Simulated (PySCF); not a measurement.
# CHNO: core binding energies at several levels of theory, part 2 of 3

PySCF 2.14.0. Atoms count from 0. The steps go on from the part before.

### Step 8. Core-electron binding energies: TPSS, X2C

What the job is given:

```
{"job": {"kind": "xps", "xc": "TPSS"}, "charge": 0, "multiplicity": 1}
N     -0.778506     0.145738     0.408509
C      0.409254    -0.020781     0.570903
O      1.536055    -0.112979     0.851197
H     -1.347643    -0.139661    -0.373683
```

With the program's defaults for keys left out, this is: delta-SCF UKS TPSS, pcX-2 on the ionised atom, pcseg-1 elsewhere, spin-free X2C.

Output:

```text
ground state, core basis on atom 0 (N), 78 functions
  cycle   1  E = -168.70545513  |g| = 7.28e-01
  cycle   2  E = -168.18029045  |g| = 1.79e+00
  cycle   3  E = -168.75244010  |g| = 4.91e-01
  cycle   4  E = -168.80292132  |g| = 1.18e-01
  cycle   5  E = -168.80587492  |g| = 3.04e-02
  cycle   6  E = -168.80609416  |g| = 5.97e-03
  cycle   7  E = -168.80610361  |g| = 3.30e-04
  E(ground) = -168.80618375 Eh
hole in N 1s of atom 0
  cycle   1  E = -153.19775022  |g| = 1.88e+00
  cycle   2  E = -151.83343438  |g| = 2.51e+00
  cycle   3  E = -153.34828532  |g| = 1.13e+00
  cycle   4  E = -153.73559196  |g| = 6.12e-01
  cycle   5  E = -153.86859598  |g| = 1.25e-01
  cycle   6  E = -153.87359648  |g| = 4.55e-02
  cycle   7  E = -153.87438354  |g| = 1.45e-02
  cycle   8  E = -153.87447029  |g| = 9.47e-04
  cycle   9  E = -153.87447085  |g| = 2.27e-04
  E(ion) = -153.87451395 Eh   <S^2> = 0.7607   hole on atom = 1.000   binding energy = 406.311 eV
ground state, core basis on atom 1 (C), 78 functions
  cycle   1  E = -168.79980330  |g| = 4.32e-01
  cycle   2  E = -168.79826392  |g| = 9.16e-02
  cycle   3  E = -168.78544648  |g| = 2.54e-01
  cycle   4  E = -168.79978572  |g| = 4.40e-02
  cycle   5  E = -168.80015873  |g| = 3.47e-03
  cycle   6  E = -168.80016121  |g| = 6.70e-04
  cycle   7  E = -168.80016117  |g| = 2.11e-04
  E(ground) = -168.80025233 Eh
hole in C 1s of atom 1
  cycle   1  E = -157.43213233  |g| = 1.51e+00
  cycle   2  E = -156.16293853  |g| = 2.24e+00
  cycle   3  E = -157.49108362  |g| = 9.81e-01
  cycle   4  E = -157.44087300  |g| = 1.06e+00
  cycle   5  E = -157.93648369  |g| = 1.58e-01
  cycle   6  E = -157.94473753  |g| = 5.90e-02
  cycle   7  E = -157.94606269  |g| = 3.32e-03
  cycle   8  E = -157.94607069  |g| = 1.37e-03
  cycle   9  E = -157.94607331  |g| = 5.24e-04
  cycle  10  E = -157.94607363  |g| = 2.52e-04
  E(ion) = -157.94613842 Eh   <S^2> = 0.7684   hole on atom = 1.000   binding energy = 295.355 eV
ground state, core basis on atom 2 (O), 78 functions
  cycle   1  E = -168.82022334  |g| = 6.97e-01
  cycle   2  E = -168.81640261  |g| = 1.49e-01
  cycle   3  E = -168.78146160  |g| = 4.44e-01
  cycle   4  E = -168.82036917  |g| = 3.55e-02
  cycle   5  E = -168.82064534  |g| = 3.82e-03
  cycle   6  E = -168.82064814  |g| = 1.18e-03
  cycle   7  E = -168.82064813  |g| = 2.56e-04
  E(ground) = -168.82075334 Eh
hole in O 1s of atom 2
  cycle   1  E = -148.17154922  |g| = 2.24e+00
  cycle   2  E = -146.81300019  |g| = 2.64e+00
  cycle   3  E = -148.29684175  |g| = 1.19e+00
  cycle   4  E = -148.75230923  |g| = 7.09e-01
  cycle   5  E = -148.96925024  |g| = 1.32e-01
  cycle   6  E = -148.97479036  |g| = 5.83e-02
  cycle   7  E = -148.97622716  |g| = 1.30e-02
  cycle   8  E = -148.97630570  |g| = 1.74e-03
  cycle   9  E = -148.97630662  |g| = 5.33e-04
  cycle  10  E = -148.97630680  |g| = 1.36e-04
  E(ion) = -148.97642814 Eh   <S^2> = 0.7587   hole on atom = 1.000   binding energy = 539.992 eV
```

Run time: 3.7 s. Hardware: 1 thread of Arm Neoverse V2, shared host; peak memory 0.3 GiB.

The holes in one table. −ε is the ground-state orbital energy:

```csv
hole,stands for,environment,ΔSCF (eV),−ε (eV),⟨S²⟩,measured (eV)
N1s on N0,N0,heterocumulene nitrogen,406.31,384.6,0.761,406.44
C1s on C1,C1,central carbon of a heterocumulene,295.36,275.3,0.768,295.89
O1s on O2,O2,carbonyl oxygen,539.99,515.6,0.759,540.16
```

Measured: gas; Reference energies for non-relativistic core ionization potentials, arXiv:2604.05920.

### Step 9. Core holes by ΔSCF: HF, X2C

What the job is given:

```
{"job": {"kind": "xps", "xc": "HF"}, "charge": 0, "multiplicity": 1}
N     -0.778506     0.145738     0.408509
C      0.409254    -0.020781     0.570903
O      1.536055    -0.112979     0.851197
H     -1.347643    -0.139661    -0.373683
```

With the program's defaults for keys left out, this is: delta-SCF UKS HF, pcX-2 on the ionised atom, pcseg-1 elsewhere, spin-free X2C.

Output:

```text
ground state, core basis on atom 0 (N), 78 functions
  cycle   1  E = -167.76553072  |g| = 6.29e-01
  cycle   2  E = -167.81392135  |g| = 4.36e-01
  cycle   3  E = -167.84827045  |g| = 6.13e-02
  cycle   4  E = -167.84909266  |g| = 2.34e-02
  cycle   5  E = -167.84923925  |g| = 6.91e-03
  cycle   6  E = -167.84926025  |g| = 2.61e-03
  cycle   7  E = -167.84926790  |g| = 1.21e-03
  cycle   8  E = -167.84926987  |g| = 3.73e-04
  E(ground) = -167.84926987 Eh
hole in N 1s of atom 0
  cycle   1  E = -152.24601664  |g| = 1.84e+00
  cycle   2  E = -152.61663522  |g| = 1.05e+00
  cycle   3  E = -152.91052703  |g| = 1.86e-01
  cycle   4  E = -152.92040732  |g| = 8.90e-02
  cycle   5  E = -152.92345883  |g| = 1.94e-02
  cycle   6  E = -152.92384775  |g| = 9.60e-03
  cycle   7  E = -152.92401218  |g| = 4.08e-03
  cycle   8  E = -152.92405320  |g| = 2.04e-03
  cycle   9  E = -152.92406588  |g| = 1.37e-03
  cycle  10  E = -152.92407437  |g| = 9.81e-04
  cycle  11  E = -152.92408185  |g| = 4.17e-04
  E(ion) = -152.92408185 Eh   <S^2> = 0.7815   hole on atom = 1.000   binding energy = 406.135 eV
ground state, core basis on atom 1 (C), 78 functions
  cycle   1  E = -167.84565982  |g| = 3.80e-02
  cycle   2  E = -167.84585239  |g| = 1.49e-02
  cycle   3  E = -167.84589239  |g| = 5.57e-03
  cycle   4  E = -167.84589911  |g| = 8.45e-04
  cycle   5  E = -167.84589929  |g| = 3.69e-04
  E(ground) = -167.84589929 Eh
hole in C 1s of atom 1
  cycle   1  E = -156.42942598  |g| = 1.47e+00
  cycle   2  E = -156.63952182  |g| = 9.40e-01
  cycle   3  E = -156.90421810  |g| = 2.26e-01
  cycle   4  E = -156.92272103  |g| = 4.36e-02
  cycle   5  E = -156.92420517  |g| = 2.91e-02
  cycle   6  E = -156.92511403  |g| = 2.28e-02
  cycle   7  E = -156.92710940  |g| = 1.94e-02
  cycle   8  E = -156.92926932  |g| = 1.89e-02
  cycle   9  E = -156.92914317  |g| = 1.89e-02
  cycle  10  E = -156.92390663  |g| = 1.74e-02
[... 30 cycles left out ...]
  cycle  41  E = -156.92180406  |g| = 2.29e-02
  cycle  42  E = -156.92427425  |g| = 2.75e-02
  cycle  43  E = -156.91921292  |g| = 1.71e-02
  cycle  44  E = -156.91822451  |g| = 1.86e-02
  cycle  45  E = -156.92083472  |g| = 2.02e-02
  cycle  46  E = -156.92374529  |g| = 2.27e-02
  cycle  47  E = -156.92098080  |g| = 2.21e-02
  cycle  48  E = -156.92131766  |g| = 2.12e-02
  cycle  49  E = -156.92134354  |g| = 2.16e-02
  cycle  50  E = -156.92112374  |g| = 2.25e-02
hole again with damping 0.5
  cycle   1  E = -156.42942598  |g| = 1.47e+00
  cycle   2  E = -156.63952182  |g| = 9.40e-01
  cycle   3  E = -156.91981660  |g| = 8.06e-02
  cycle   4  E = -156.92207271  |g| = 4.48e-02
  cycle   5  E = -156.92307936  |g| = 3.21e-02
  cycle   6  E = -156.92450174  |g| = 2.36e-02
  cycle   7  E = -156.92587180  |g| = 2.10e-02
  cycle   8  E = -156.92830599  |g| = 1.90e-02
  cycle   9  E = -156.92936766  |g| = 1.90e-02
  cycle  10  E = -156.92963436  |g| = 1.90e-02
[... 60 cycles left out ...]
  cycle  71  E = -156.92150517  |g| = 3.65e-02
  cycle  72  E = -156.92038459  |g| = 2.85e-02
  cycle  73  E = -156.92168946  |g| = 4.49e-02
  cycle  74  E = -156.92264192  |g| = 5.04e-02
  cycle  75  E = -156.92269825  |g| = 5.11e-02
  cycle  76  E = -156.92243043  |g| = 4.84e-02
  cycle  77  E = -156.92250872  |g| = 5.94e-02
  cycle  78  E = -156.92184338  |g| = 9.30e-02
  cycle  79  E = -156.91013054  |g| = 4.52e-02
  cycle  80  E = -156.91874616  |g| = 2.47e-02
hole again, all orbitals by overlap
  cycle   1  E = -156.42942598  |g| = 1.47e+00
  cycle   2  E = -156.63952182  |g| = 9.40e-01
  cycle   3  E = -156.91981660  |g| = 8.06e-02
  cycle   4  E = -156.92207271  |g| = 4.48e-02
  cycle   5  E = -156.92307936  |g| = 3.21e-02
  cycle   6  E = -156.92450174  |g| = 2.36e-02
  cycle   7  E = -156.92587180  |g| = 2.10e-02
  cycle   8  E = -156.92830599  |g| = 1.90e-02
  cycle   9  E = -156.92936766  |g| = 1.90e-02
  cycle  10  E = -156.92963436  |g| = 1.90e-02
[... 60 cycles left out ...]
  cycle  71  E = -156.92150517  |g| = 3.65e-02
  cycle  72  E = -156.92038459  |g| = 2.85e-02
  cycle  73  E = -156.92168946  |g| = 4.49e-02
  cycle  74  E = -156.92264192  |g| = 5.04e-02
  cycle  75  E = -156.92269825  |g| = 5.11e-02
  cycle  76  E = -156.92243043  |g| = 4.84e-02
  cycle  77  E = -156.92250872  |g| = 5.94e-02
  cycle  78  E = -156.92184338  |g| = 9.30e-02
  cycle  79  E = -156.91013054  |g| = 4.52e-02
  cycle  80  E = -156.91874616  |g| = 2.47e-02
  E(ion) = -156.91874616 Eh   <S^2> = 0.8649   hole on atom = 1.000   binding energy = 297.343 eV
ground state, core basis on atom 2 (O), 78 functions
  cycle   1  E = -167.86577097  |g| = 3.71e-02
  cycle   2  E = -167.86585970  |g| = 1.62e-02
  cycle   3  E = -167.86589610  |g| = 7.31e-03
  cycle   4  E = -167.86590531  |g| = 5.91e-04
  cycle   5  E = -167.86590542  |g| = 2.96e-04
  E(ground) = -167.86590542 Eh
hole in O 1s of atom 2
  cycle   1  E = -147.22980533  |g| = 2.20e+00
  cycle   2  E = -147.69540656  |g| = 1.22e+00
  cycle   3  E = -148.02518459  |g| = 1.73e-01
  cycle   4  E = -148.03376733  |g| = 8.38e-02
  cycle   5  E = -148.03679092  |g| = 1.86e-02
  cycle   6  E = -148.03710144  |g| = 8.29e-03
  cycle   7  E = -148.03720497  |g| = 4.02e-03
  cycle   8  E = -148.03725165  |g| = 3.07e-03
  cycle   9  E = -148.03729326  |g| = 2.72e-03
  cycle  10  E = -148.03737065  |g| = 2.13e-03
  cycle  11  E = -148.03747050  |g| = 8.79e-04
  cycle  12  E = -148.03747370  |g| = 2.51e-04
  E(ion) = -148.03747370 Eh   <S^2> = 0.7946   hole on atom = 1.000   binding energy = 539.559 eV
```

It took 5.9 s on 1 thread of Arm Neoverse V2, shared host; peak memory 0.3 GiB.

Diagnosis: The run did not converge. Numbers from the part that failed are no properties of the molecule.

### Step 10. X-ray photoelectron lines: CAM-B3LYP, X2C

What the job is given:

```
{"job": {"kind": "xps", "xc": "CAM-B3LYP"}, "charge": 0, "multiplicity": 1}
N     -0.778506     0.145738     0.408509
C      0.409254    -0.020781     0.570903
O      1.536055    -0.112979     0.851197
H     -1.347643    -0.139661    -0.373683
```

Method: delta-SCF UKS CAM-B3LYP, pcX-2 on the ionised atom, pcseg-1 elsewhere, spin-free X2C.

Output:

```text
ground state, core basis on atom 0 (N), 78 functions
  cycle   1  E = -168.61537553  |g| = 7.03e-01
  cycle   2  E = -168.49690882  |g| = 1.11e+00
  cycle   3  E = -168.70886607  |g| = 1.52e-01
  cycle   4  E = -168.71294942  |g| = 4.91e-02
  cycle   5  E = -168.71342664  |g| = 4.77e-03
  cycle   6  E = -168.71343271  |g| = 1.24e-03
  cycle   7  E = -168.71343322  |g| = 3.98e-04
  E(ground) = -168.71347064 Eh
hole in N 1s of atom 0
  cycle   1  E = -153.10544478  |g| = 1.87e+00
  cycle   2  E = -152.79260956  |g| = 1.84e+00
  cycle   3  E = -153.66344680  |g| = 5.67e-01
  cycle   4  E = -153.73924400  |g| = 3.32e-01
  cycle   5  E = -153.77781903  |g| = 4.35e-02
  cycle   6  E = -153.77848618  |g| = 6.21e-03
  cycle   7  E = -153.77851286  |g| = 1.84e-03
  cycle   8  E = -153.77851864  |g| = 6.08e-04
  cycle   9  E = -153.77851898  |g| = 2.45e-04
  E(ion) = -153.77854523 Eh   <S^2> = 0.7602   hole on atom = 1.000   binding energy = 406.400 eV
ground state, core basis on atom 1 (C), 78 functions
  cycle   1  E = -168.70801139  |g| = 5.21e-02
  cycle   2  E = -168.70801650  |g| = 2.98e-02
  cycle   3  E = -168.70812616  |g| = 1.87e-02
  cycle   4  E = -168.70819385  |g| = 4.70e-03
  cycle   5  E = -168.70819742  |g| = 1.16e-03
  cycle   6  E = -168.70819749  |g| = 1.04e-04
  E(ground) = -168.70822343 Eh
hole in C 1s of atom 1
  cycle   1  E = -157.31936493  |g| = 1.50e+00
  cycle   2  E = -156.95826392  |g| = 1.64e+00
  cycle   3  E = -157.73951259  |g| = 4.70e-01
  cycle   4  E = -157.79401966  |g| = 2.68e-01
  cycle   5  E = -157.81726921  |g| = 1.30e-01
  cycle   6  E = -157.82357151  |g| = 8.01e-03
  cycle   7  E = -157.82365622  |g| = 3.69e-03
  cycle   8  E = -157.82370689  |g| = 1.75e-03
  cycle   9  E = -157.82372395  |g| = 9.45e-04
  cycle  10  E = -157.82372961  |g| = 6.03e-04
  cycle  11  E = -157.82373227  |g| = 2.74e-04
  E(ion) = -157.82376726 Eh   <S^2> = 0.7704   hole on atom = 1.000   binding energy = 296.181 eV
ground state, core basis on atom 2 (O), 78 functions
  cycle   1  E = -168.72793014  |g| = 7.51e-02
  cycle   2  E = -168.72761390  |g| = 5.34e-02
  cycle   3  E = -168.72781465  |g| = 4.03e-02
  cycle   4  E = -168.72809826  |g| = 2.81e-03
  cycle   5  E = -168.72809998  |g| = 3.87e-04
  E(ground) = -168.72824418 Eh
hole in O 1s of atom 2
  cycle   1  E = -148.08002895  |g| = 2.23e+00
  cycle   2  E = -147.80120689  |g| = 2.05e+00
  cycle   3  E = -148.74654017  |g| = 5.86e-01
  cycle   4  E = -148.82417472  |g| = 3.73e-01
  cycle   5  E = -148.88159937  |g| = 4.68e-02
  cycle   6  E = -148.88239903  |g| = 7.26e-03
  cycle   7  E = -148.88243138  |g| = 1.70e-03
  cycle   8  E = -148.88243637  |g| = 7.22e-04
  cycle   9  E = -148.88243836  |g| = 3.99e-04
  E(ion) = -148.88258903 Eh   <S^2> = 0.7586   hole on atom = 1.000   binding energy = 540.028 eV
```

It took 4 s on 1 thread of Arm Neoverse V2, shared host; peak memory 0.32 GiB.

Binding energies by hole, beside the orbital energy of the ground state; the difference holds orbital relaxation and, for a density functional, its self-interaction error:

| hole | stands for | environment | ΔSCF (eV) | −ε (eV) | ⟨S²⟩ | measured (eV) |
| --- | --- | --- | --- | --- | --- | --- |
| N1s on N0 | N0 | heterocumulene nitrogen | 406.40 | 392.6 | 0.760 | 406.44 |
| C1s on C1 | C1 | central carbon of a heterocumulene | 296.18 | 283.0 | 0.770 | 295.89 |
| O1s on O2 | O2 | carbonyl oxygen | 540.03 | 524.4 | 0.759 | 540.16 |

Measured: gas; Reference energies for non-relativistic core ionization potentials, arXiv:2604.05920.

### Step 11. Core-electron binding energies: SCAN, X2C

What the job is given:

```
{"job": {"kind": "xps", "basis": "pcX-1"}, "charge": 0, "multiplicity": 1}
N     -0.778506     0.145738     0.408509
C      0.409254    -0.020781     0.570903
O      1.536055    -0.112979     0.851197
H     -1.347643    -0.139661    -0.373683
```

With the program's defaults for keys left out, this is: delta-SCF UKS SCAN, pcX-1 on the ionised atom, pcseg-1 elsewhere, spin-free X2C.

Output:

```text
ground state, core basis on atom 0 (N), 57 functions
  cycle   1  E = -168.59997093  |g| = 6.37e-01
  cycle   2  E = -168.28655217  |g| = 1.43e+00
  cycle   3  E = -168.64824202  |g| = 3.61e-01
  cycle   4  E = -168.67517611  |g| = 9.04e-02
  cycle   5  E = -168.67698663  |g| = 1.91e-02
  cycle   6  E = -168.67707761  |g| = 4.11e-03
  cycle   7  E = -168.67708134  |g| = 2.42e-04
  E(ground) = -168.68299506 Eh
hole in N 1s of atom 0
  cycle   1  E = -153.06773629  |g| = 1.85e+00
  cycle   2  E = -152.03034693  |g| = 2.26e+00
  cycle   3  E = -153.27782687  |g| = 1.06e+00
  cycle   4  E = -153.65625775  |g| = 4.74e-01
  cycle   5  E = -153.73360199  |g| = 1.12e-01
  cycle   6  E = -153.73801415  |g| = 2.97e-02
  cycle   7  E = -153.73841353  |g| = 6.47e-03
  cycle   8  E = -153.73843522  |g| = 1.13e-03
  cycle   9  E = -153.73843648  |g| = 3.86e-04
  E(ion) = -153.74442731 Eh   <S^2> = 0.7671   hole on atom = 1.000   binding energy = 406.499 eV
ground state, core basis on atom 1 (C), 57 functions
  cycle   1  E = -168.67232273  |g| = 5.45e-02
  cycle   2  E = -168.66945115  |g| = 1.22e-01
  cycle   3  E = -168.67282652  |g| = 2.46e-02
  cycle   4  E = -168.67294092  |g| = 7.98e-03
  cycle   5  E = -168.67295347  |g| = 1.57e-03
  cycle   6  E = -168.67295363  |g| = 1.72e-04
  E(ground) = -168.68189476 Eh
hole in C 1s of atom 1
  cycle   1  E = -157.28627390  |g| = 1.49e+00
  cycle   2  E = -156.27458269  |g| = 2.05e+00
  cycle   3  E = -157.42465371  |g| = 8.88e-01
  cycle   4  E = -157.39957984  |g| = 9.30e-01
  cycle   5  E = -157.78918905  |g| = 1.59e-01
  cycle   6  E = -157.79840024  |g| = 3.93e-02
  cycle   7  E = -157.79907801  |g| = 5.38e-03
  cycle   8  E = -157.79912324  |g| = 3.64e-03
  cycle   9  E = -157.79915500  |g| = 2.00e-03
  cycle  10  E = -157.79916962  |g| = 1.13e-03
  cycle  11  E = -157.79917275  |g| = 5.28e-04
  cycle  12  E = -157.79917370  |g| = 2.10e-04
  E(ion) = -157.80734550 Eh   <S^2> = 0.7892   hole on atom = 1.000   binding energy = 295.912 eV
ground state, core basis on atom 2 (O), 57 functions
  cycle   1  E = -168.67859098  |g| = 4.74e-02
  cycle   2  E = -168.67784348  |g| = 7.00e-02
  cycle   3  E = -168.67893964  |g| = 1.77e-02
  cycle   4  E = -168.67897975  |g| = 1.29e-02
  cycle   5  E = -168.67901018  |g| = 3.43e-03
  cycle   6  E = -168.67901229  |g| = 1.76e-04
  E(ground) = -168.68311773 Eh
hole in O 1s of atom 2
  cycle   1  E = -148.02867804  |g| = 2.21e+00
  cycle   2  E = -146.99677345  |g| = 2.40e+00
  cycle   3  E = -148.23549847  |g| = 1.10e+00
  cycle   4  E = -148.67142694  |g| = 5.76e-01
  cycle   5  E = -148.81624995  |g| = 1.18e-01
  cycle   6  E = -148.82116155  |g| = 3.97e-02
  cycle   7  E = -148.82189584  |g| = 7.02e-03
  cycle   8  E = -148.82192475  |g| = 1.51e-03
  cycle   9  E = -148.82192909  |g| = 9.12e-04
  cycle  10  E = -148.82193298  |g| = 5.38e-04
  cycle  11  E = -148.82193367  |g| = 2.53e-04
  E(ion) = -148.82953858 Eh   <S^2> = 0.7660   hole on atom = 1.000   binding energy = 540.243 eV
```

Wall time 2.5 s (1 thread of Arm Neoverse V2, shared host); peak memory 0.32 GiB.

The holes in one table. −ε is the ground-state orbital energy:

| hole | stands for | environment | ΔSCF (eV) | −ε (eV) | ⟨S²⟩ | measured (eV) |
| --- | --- | --- | --- | --- | --- | --- |
| N1s on N0 | N0 | heterocumulene nitrogen | 406.50 | 386.6 | 0.767 | 406.44 |
| C1s on C1 | C1 | central carbon of a heterocumulene | 295.91 | 277.5 | 0.789 | 295.89 |
| O1s on O2 | O2 | carbonyl oxygen | 540.24 | 517.9 | 0.766 | 540.16 |

Measured: gas; Reference energies for non-relativistic core ionization potentials, arXiv:2604.05920.

### Step 12. X-ray photoelectron lines: SCAN, X2C

What the job is given:

```
{"job": {"kind": "xps", "basis": "cc-pCVTZ"}, "charge": 0, "multiplicity": 1}
N     -0.778506     0.145738     0.408509
C      0.409254    -0.020781     0.570903
O      1.536055    -0.112979     0.851197
H     -1.347643    -0.139661    -0.373683
```

Level: delta-SCF UKS SCAN, cc-pCVTZ on the ionised atom, pcseg-1 elsewhere, spin-free X2C.

Output:

```text
ground state, core basis on atom 0 (N), 76 functions
  cycle   1  E = -168.62970035  |g| = 6.40e-01
  cycle   2  E = -168.32499852  |g| = 1.42e+00
  cycle   3  E = -168.68009326  |g| = 3.54e-01
  cycle   4  E = -168.70582048  |g| = 9.00e-02
  cycle   5  E = -168.70758327  |g| = 2.08e-02
  cycle   6  E = -168.70769128  |g| = 4.14e-03
  cycle   7  E = -168.70769445  |g| = 2.42e-04
  E(ground) = -168.71378879 Eh
hole in N 1s of atom 0
  cycle   1  E = -153.09335964  |g| = 1.85e+00
  cycle   2  E = -152.03352490  |g| = 2.29e+00
  cycle   3  E = -153.31137891  |g| = 1.05e+00
  cycle   4  E = -153.68018180  |g| = 4.89e-01
  cycle   5  E = -153.76315868  |g| = 1.15e-01
  cycle   6  E = -153.76775418  |g| = 3.01e-02
  cycle   7  E = -153.76815024  |g| = 7.14e-03
  cycle   8  E = -153.76817536  |g| = 1.20e-03
  cycle   9  E = -153.76817690  |g| = 4.65e-04
  E(ion) = -153.77437550 Eh   <S^2> = 0.7676   hole on atom = 1.000   binding energy = 406.522 eV
ground state, core basis on atom 1 (C), 76 functions
  cycle   1  E = -168.70151988  |g| = 2.08e-02
  cycle   2  E = -168.70132911  |g| = 3.44e-02
  cycle   3  E = -168.70155787  |g| = 1.38e-02
  cycle   4  E = -168.70159519  |g| = 4.24e-03
  cycle   5  E = -168.70159921  |g| = 1.39e-03
  cycle   6  E = -168.70159839  |g| = 1.78e-04
  E(ground) = -168.71046576 Eh
hole in C 1s of atom 1
  cycle   1  E = -157.31765350  |g| = 1.49e+00
  cycle   2  E = -156.29120652  |g| = 2.06e+00
  cycle   3  E = -157.47805563  |g| = 8.68e-01
  cycle   4  E = -157.44082060  |g| = 9.23e-01
  cycle   5  E = -157.81990932  |g| = 1.71e-01
  cycle   6  E = -157.83062431  |g| = 3.89e-02
  cycle   7  E = -157.83128386  |g| = 5.88e-03
  cycle   8  E = -157.83133412  |g| = 3.87e-03
  cycle   9  E = -157.83136352  |g| = 2.25e-03
  cycle  10  E = -157.83138165  |g| = 1.24e-03
  cycle  11  E = -157.83138507  |g| = 5.90e-04
  cycle  12  E = -157.83138551  |g| = 2.23e-04
  E(ion) = -157.83929841 Eh   <S^2> = 0.7904   hole on atom = 1.000   binding energy = 295.820 eV
ground state, core basis on atom 2 (O), 76 functions
  cycle   1  E = -168.72017166  |g| = 5.68e-02
  cycle   2  E = -168.71566820  |g| = 1.56e-01
  cycle   3  E = -168.72072611  |g| = 1.15e-02
  cycle   4  E = -168.72074807  |g| = 5.05e-03
  cycle   5  E = -168.72075342  |g| = 1.06e-03
  cycle   6  E = -168.72075370  |g| = 1.53e-04
  E(ground) = -168.72513864 Eh
hole in O 1s of atom 2
  cycle   1  E = -148.06451634  |g| = 2.21e+00
  cycle   2  E = -147.01464011  |g| = 2.42e+00
  cycle   3  E = -148.28185312  |g| = 1.10e+00
  cycle   4  E = -148.70214170  |g| = 5.97e-01
  cycle   5  E = -148.85831829  |g| = 1.22e-01
  cycle   6  E = -148.86351357  |g| = 4.12e-02
  cycle   7  E = -148.86428268  |g| = 7.89e-03
  cycle   8  E = -148.86431856  |g| = 1.65e-03
  cycle   9  E = -148.86432458  |g| = 9.71e-04
  cycle  10  E = -148.86432800  |g| = 5.63e-04
  cycle  11  E = -148.86432979  |g| = 2.77e-04
  E(ion) = -148.87197465 Eh   <S^2> = 0.7668   hole on atom = 1.000   binding energy = 540.232 eV
```

Wall time 3.3 s (1 thread of Arm Neoverse V2, shared host); peak memory 0.32 GiB.

Binding energies by hole, beside the orbital energy of the ground state; the difference holds orbital relaxation and, for a density functional, its self-interaction error:

| hole | stands for | environment | ΔSCF (eV) | −ε (eV) | ⟨S²⟩ | measured (eV) |
| --- | --- | --- | --- | --- | --- | --- |
| N1s on N0 | N0 | heterocumulene nitrogen | 406.52 | 386.7 | 0.768 | 406.44 |
| C1s on C1 | C1 | central carbon of a heterocumulene | 295.82 | 277.4 | 0.790 | 295.89 |
| O1s on O2 | O2 | carbonyl oxygen | 540.23 | 518.0 | 0.767 | 540.16 |

Measured: gas; Reference energies for non-relativistic core ionization potentials, arXiv:2604.05920.

[end of part 2 of 3]
